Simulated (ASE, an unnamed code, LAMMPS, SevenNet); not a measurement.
# How well does each level of theory give the vacancy formation energy of fcc Ag?

Reference value: 1.21 ± 0.1 eV (measured, midpoint of the printed range, monovacancy, our sources range from 1.06 to 1.21; as tabulated in Mehl and Papaconstantopoulos (1996), arXiv:mtrl-th/9602003).

Question: What do EMT, MEAM library.meam-Ag, Morse jacobson2022, SevenNet-0, PBE, r²SCAN give, and how far is each from the reference?

Answer: 
```
level (code)                   value (eV)  difference (eV)
-----------------------------  ----------  ---------------
EMT (ASE)                            0.85            -0.36
MEAM library.meam-Ag (LAMMPS)        0.97            -0.24
Morse jacobson2022 (LAMMPS)          2.77            +1.56
SevenNet-0                           0.68            -0.53
PBE (unnamed code)                         0.79            -0.42
r²SCAN (unnamed code)                      0.85            -0.36
```

Leaving aside EMT (such potentials are often fitted to it), MEAM library.meam-Ag (such potentials are often fitted to it): Closest of the ranked levels: r²SCAN (-0.36 eV). Among them Morse jacobson2022 (+1.56 eV) misses by most: this pair potential was fitted to the lattice constant, cohesive energy and bulk modulus, not to the vacancy.

Sites in the supercell: EMT 108, MEAM library.meam-Ag 256, Morse jacobson2022 256, SevenNet-0 108, PBE 256, r²SCAN 256. Each level is taken at its own relaxed cell. The unnamed code's density-functional and Hartree–Fock values are scalar-relativistic unless marked +SOC, with PAW data made under PBE.

Empirical potentials (EMT, MEAM library.meam-Ag, Morse jacobson2022) are fitted to chosen data: where that held the value shown, agreement is built in, and what lay outside the fit can be far off. Machine-learned potentials (SevenNet-0) are trained on DFT data: a solid inside that data is no test of them.

Differences are worked out from the printed values.

The unnamed code is an electronic-structure program.
